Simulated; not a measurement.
**Data sheet: BAs (DFT)**

BAs:
```yaml
crystal:
  lattice:
    - [0.00000, 2.40466, 2.40466]
    - [2.40466, 0.00000, 2.40466]
    - [2.40466, 2.40466, 0.00000]
  atoms:
    - { symbol: B, position: [0.75000, 0.75000, 0.75000] }
    - { symbol: As, position: [0.00000, 0.00000, 0.00000] }
```

Space group F-43m (No. 216), zinc blende; conventional cell a = 4.8093 Å, b = 4.8093 Å, c = 4.8093 Å, α = 90.00°, β = 90.00°, γ = 90.00°.

Method: PBE (plane waves, PAW). The cell and atoms are relaxed at this level. Other levels are named where they apply.

**Cell and energy**

```json
{
  "volume_per_atom": "13.90 Å³",
  "density": "5.12 g/cm³",
  "Formation energy from the elements (no fitted shifts)": "-0.026 eV/atom"
}
```

**Electronic structure**

```json
{
  "band_gap": "1.20 eV (indirect)",
  "valence_band_maximum": "at Γ",
  "conduction_band_minimum": "on the Γ–X line, 80 % of the way from Γ (6 equivalent valleys)",
  "smallest_direct_gap_on_the_standard_path": "3.25 eV",
  "electron_effective_mass": "0.22, 0.22, 1.1 mₑ (principal values)",
  "Hole effective mass, band 1 of 3 at the edge": "0.24 along [100], 1.9 along [110], 0.57 along [111] (mₑ)",
  "Hole effective mass, band 2 of 3 at the edge": "0.24 along [100], 0.24 along [110], 0.57 along [111] (mₑ)",
  "Hole effective mass, band 3 of 3 at the edge": "0.21 along [100], 0.12 along [110], 0.10 along [111] (mₑ)",
  "Gap with spin–orbit coupling": "1.14 eV"
}
```

**Mechanics**

```json
{
 "Bulk modulus (Birch–Murnaghan fit)": "131 GPa",
 "Pressure derivative B′": "4.1"
}
```

Measured values beside these (the calculation is for a static lattice, so differences also hold thermal and zero-point effects unless the basis says static lattice):

| quantity | measured | PBE | basis and source |
|---|---|---|---|
| gap (eV) | 1.82 | 1.20 (1.14 with spin–orbit coupling) | indirect, absorption edge; room temperature; sources disagree; as given in Joon Sang Kang, Man Li, Huan Wu et al., Applied Physics Letters (2019), arXiv:1911.11281 |
| a (Å) | 4.777 | 4.809 | room temperature; as given in M J Lucero, T M Henderson, G E Scuseria, Journal of Physics Condensed Matter (2012), arXiv:1111.4515 |
| B₀ (GPa) | 142 | 131 | temperature not stated; as given in PMC11618452 (zinc blende boron arsenide), quoting Tian et al. |

The cell was relaxed with PBE under the symmetry of its start. The references are the lowest solids computed at this level, not always the standard phases. Spin–orbit coupling is left out wherever it is not named.

Potentials: the earlier of the program's two PAW sets.
